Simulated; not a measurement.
# Ni3Ge: vacancies and the chemical potential

Theory: DFT PBE, scalar-relativistic, plane waves, PAW.

Settings: cutoff 420 eV, Γ-centred mesh 7×7×7 on the computed 15-atom cell, Gaussian smearing of 0.10 eV; no spin polarisation.

The ordered crystal (Pm-3m, 11.45 Å³/atom, no gap on the mesh), relaxed at this level:

```cif
data_structure
_symmetry_space_group_name_H-M 'P 1'
_symmetry_Int_Tables_number 1
_cell_length_a 3.5779
_cell_length_b 3.5779
_cell_length_c 3.5779
_cell_angle_alpha 90.000
_cell_angle_beta 90.000
_cell_angle_gamma 90.000
_cell_volume 45.80
loop_
_atom_site_label
_atom_site_type_symbol
_atom_site_fract_x
_atom_site_fract_y
_atom_site_fract_z
_atom_site_occupancy
Ni1 Ni 0.50000 0.00000 0.50000 1
Ni2 Ni 0.00000 0.50000 0.50000 1
Ni3 Ni 0.50000 0.50000 0.00000 1
Ge1 Ge 0.00000 0.00000 0.00000 1
```

The crystal stands on its own mesh of 12×12×12. The changed cells were relaxed on coarser meshes and computed once more on meshes like the one named, which can leave forces up to 0.25 eV/Å.

The crystal forms from the elements' standard states with -0.285 eV/atom, or -1.14 eV per Ge. From a supercell of 16 atoms neutral Ge atoms were removed at random and the cells relaxed:

| Ge removed | energy a vacancy, Ge-rich (eV) | volume / perfect | gap on mesh (eV) |
| --- | --- | --- | --- |
| 1 | 3.02 | 0.971 | 0.00 |

Question: Over what range can the formation energy of the neutral Ge vacancy move?

Answer: With k vacancies in the cell, E_v = [E(defect cell) − E(perfect cell)]/k + μ(Ge). With μ counted from the standard state, the compound is stable against the two elements for -1.14 eV ≤ Δμ ≤ 0, so for the most dilute cell E_v runs from 3.02 eV (Ge-rich) to 3.02 − 1.14 = 1.88 eV (Ni-rich). At 1000 K the site fraction 1/[1 + exp(E_v/k_BT)] spans 6e-16 to 4e-10. Other phases of the two elements can narrow the range. Vacancies of Ni, antisites and interstitials weren't computed and can be far cheaper. Even the most dilute cell lacks 25.0 % of its Ge, far from an isolated defect.

Spin polarisation was left out, and a magnetic state may lie lower.

Cost: 4 runs of about 58 core-minutes in all (earlier runs that led there not counted), on AMD EPYC 7R43 (Zen 3) (shared hosts).